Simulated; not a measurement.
In the unnamed program at the PBE level (PAW), Se in the trigonal Se type structure (P3_121) relaxes to a = 4.528 Å, c = 5.043 Å. Se has 2 nearest neighbours from 2.40 Å (bent).

The Kohn–Sham gap is 1.04 eV (indirect). The valence maximum lies at L and the conduction minimum at H (2 equivalent valleys).

Measured, for comparison: gap (eV) 1.95 [optical gap; temperature not stated; as given in Hadeel Moustafa, Jiban Kangsabanik, Fabian Bertoldo et al., Physical Review Materials (2024), arXiv:2306.05092] against 1.04 (no spin–orbit coupling). The calculation is for a static lattice.

Symmetry was held in the PBE relaxation. A crystal of weakly bound chains computed without a dispersion correction: the cell and the soft elastic constants depend strongly on that. Spin–orbit coupling is left out wherever it is not named.

Potentials: the later of the program's two PAW sets.
